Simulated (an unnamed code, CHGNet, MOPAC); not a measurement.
## Lattice constant a of spinel CdIn2S4: levels of theory against measurement

Reference value: 10.838 Å (measured, temperature not stated, not corrected to a static lattice; as tabulated in Krasnenko and Brik (2014), arXiv:1310.3228).

```csv
level (code),value (Å)
PM3 semi-empirical Hartree-Fock (MOPAC),11.232
CHGNet-r²SCAN,10.935
LDA (unnamed code),10.745
PBE (unnamed code),…
PBE-D3(BJ) (unnamed code),10.890
PBE-D4 (unnamed code),10.886
rVV10 (unnamed code),…
r²SCAN (unnamed code),…
HSE06 (unnamed code),10.907
```

### Question
Complete the blanks.

### Answer

- PBE (unnamed code), value (Å): 11.016
- rVV10 (unnamed code), value (Å): 11.051
- r²SCAN (unnamed code), value (Å): 10.917

Differences against the reference: PM3 semi-empirical Hartree-Fock (MOPAC) +3.64 %, CHGNet-r²SCAN +0.89 %, LDA -0.86 %, PBE +1.64 %, PBE-D3(BJ) +0.48 %, PBE-D4 +0.44 %, rVV10 +1.97 %, r²SCAN +0.73 %, HSE06 +0.64 %.

The reference's temperature isn't stated, so close values are not ranked against it. Off by more than 1.25 %, or 1.75 % on the side where a correction would as a rule narrow the miss (bounds picked here): PM3 semi-empirical Hartree-Fock (MOPAC) (+3.64 %), rVV10 (+1.97 %), PBE (+1.64 %).

The reference isn't brought to a static lattice, while the calculations are for one, so the differences are not the levels' errors alone. A static lattice is as a rule a little smaller than the measured one.  PM3 semi-empirical Hartree-Fock (MOPAC): the method was fitted mainly to molecules. PM3 semi-empirical Hartree-Fock (MOPAC): the run uses a supercell at the zone centre in place of a k mesh. Cutoffs and k meshes differ between the levels. The unnamed code's density-functional and Hartree–Fock values are scalar-relativistic unless marked +SOC, with PAW data made under PBE.

Machine-learned potentials (CHGNet-r²SCAN) are trained on DFT data: a solid inside that data is no test of them.

Differences are worked out from the printed values.
